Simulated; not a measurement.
**AlBH (doublet): trial inputs and their diagnosis at distance B1–Al2 = 2.307 Å**

2 inputs are run for AlBH (doublet) as typed; the log has to tell whether the result can be used and what must change.

The runs use an electronic-structure code, Gaussian basis; the settings change from run to run.

15 further runs of the same task are left out: 10 that didn't finish, 5 set aside as unsound or not needed.

### Step 1. What is computed

The geometry derives from a PBE0/def2-TZVP stationary point (not a proven minimum). One bond is set to the value named and the two fragments are kept rigid.

3 atoms, charge 0, spin multiplicity 2.

Atoms are counted from 1 here; the program's logs count them from 0.

Bond lengths: B1–Al2 2.307 Å, B1–H3 1.196 Å. Angles: Al2–B1–H3 167.9°.

### Step 2. Attempt 1

Contents of in.yaml:

```yaml
crystal:
  periodic: [false, false, false]
  atoms:
    - {symbol: B, position_ang: [0.000000, -0.093704, 0.376584]}
    - {symbol: Al, position_ang: [0.000000, -0.029907, -1.929533]}
    - {symbol: H, position_ang: [0.000000, 0.123611, 1.552949]}
basis:
  gaussian: {orbitals: 6-31G, point_charges: [{charge: 1.00, position_ang: [4.282, -0.438, 0.132]}]}
correlation: {method: fic_mrcisd_q, electrons: all, active_space: {window: {electrons: 3, orbitals: 3}}}
magnetization: {spin_polarized: true, initial_magnetization: 1}
```

Started as:

```bash
$ dft run in.yaml --threads 1 --pin off --events-out ev --progress --plain --max-ram 2393MiB
```

The log of the run:

```text
Error: invalid value for `correlation.active_space`: it starts from restricted Hartree–Fock orbitals; set hamiltonian.xc: hf without magnetization.spin_polarized
```

It took 0.03 s on 1 thread of Arm Neoverse V2, shared host.

What is wrong: The run was refused. An active space is asked on unrestricted orbitals. To mend it, drop spin_polarized: true.

### Step 3. Attempt 2

Contents of in.yaml:

```yaml
crystal:
  periodic: [false, false, false]
  atoms:
    - {symbol: B, position_ang: [0.050000, 0.020093, -1.879533]}
    - {symbol: Al, position_ang: [0.000000, -0.029907, -1.929533]}
    - {symbol: H, position_ang: [0.000000, 0.123611, 1.552949]}
basis:
  gaussian: {orbitals: def2-mTZVP}
magnetization: {spin_polarized: false, initial_magnetization: 1}
correlation: {active_space: {window: {electrons: 3, orbitals: 9}}}
```

The command is unchanged.

The log of the run:

```text
Functional definition: HF
  name "HF"
  cite "Fock, Z. Phys. 61, 126 (1930) doi:10.1007/BF01340294"
  parent pbe
  exchange = exact_x
  correlation = 0
406 factors; integrals over basis functions are off by at most 1.7e-4 eV
mean field evaluation 1: about -782.6299 eV, gradient 7.6e1 eV
mean field evaluation 2: about -783.5120 eV, gradient 7.7e1 eV
mean field evaluation 4: about -786.1042 eV, gradient 8.7e-1 eV
mean field evaluation 8: about -786.1151 eV, gradient 7.8e-4 eV
a density is far from that of the atoms, so the factors are made again for it
432 factors; integrals over basis functions are off by at most 1.7e-4 eV
mean field evaluation 16: about -786.1152 eV, gradient 7.6e-3 eV
mean field -786.11519861 eV, -28.8892007009 hartree, gradient 2.3e-6 eV, S^2 0.750000; 1 other end points of the search recorded, 0 dependent functions left out
reference -786.11519861 eV, -28.8892007009 hartree; 10, 9 occupied and 34, 35 virtual orbitals, 432 factors
state -786.69169480 eV, -28.9103865452 hartree
Total energy: -786.69169480 eV, -28.9103865452 hartree
```

Wall time 7.5 s (1 thread of Arm Neoverse V2, shared host).

**Diagnosis.** The run converged, which proves nothing about the input. One atom lies on top of another. The shortest distance is 0.09 Å, against 1.20 Å in the geometry of step 1. Its energy belongs to another geometry. To mend it, restore its position.

### Step 4. Summary

```tsv
attempt	level	ended	cause	time
1	MRCISD+Q(3,3)/6-31G	refused	an active space is asked on unrestricted orbitals	0.03 s
2	CASSCF(3,9)/def2-mTZVP	converged	one atom lies on top of another	7.5 s
```

1 refused, 1 converged. The input that converges on a wrong geometry or spin is the dangerous one: no error points at it, so geometry and ⟨S²⟩ have to be checked.
